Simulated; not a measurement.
According to DFT-PBE with PAW potentials, WSe₂ in the hexagonal phase (P6_3/mmc; W on 2c, Se on 4f) relaxes to a = 3.321 Å, c = 15.271 Å. W has 6 nearest neighbours from 2.55 Å (trigonal prismatic); Se has 3 nearest neighbours from 2.55 Å (trigonal pyramidal). Its formation energy from the elements is -0.56 eV/atom, with no fitted shifts.

The Kohn–Sham gap is 1.47 eV (indirect). The valence maximum lies at K and the conduction minimum on the K–Γ line, 48 % of the way from K (6 equivalent valleys).

Measured, for comparison: gap (eV) 1.20 [bulk 2H; room temperature; as given in Carlos M. O. Bastos, Rafael Besse, Juarez L. F. Da Silva et al., Physical Review Materials (2019), arXiv:1903.08112] against 1.47 (no spin–orbit coupling); a (Å) 3.282 [room temperature; 300 K; as given in arXiv:1605.07067] against 3.321; c (Å) 12.960 [room temperature; 300 K; as given in arXiv:1605.07067] against 15.271 (so far off that another phase or state, or a fault of the measured value, is possible). The calculation is for a static lattice.

The cell was relaxed with PBE under the symmetry of its start. No spin polarisation was allowed. The volume lies over 15 % above that of the usual cell of this phase: another minimum, or an error of the functional. A crystal of weakly bound layers computed without a dispersion correction: the cell and the soft elastic constants depend strongly on that. The references are the lowest solids computed at this level, not always the standard phases. Scalar-relativistic: spin–orbit coupling is off unless named, which matters more the heavier the elements.

Potentials: the later of the program's two PAW sets.
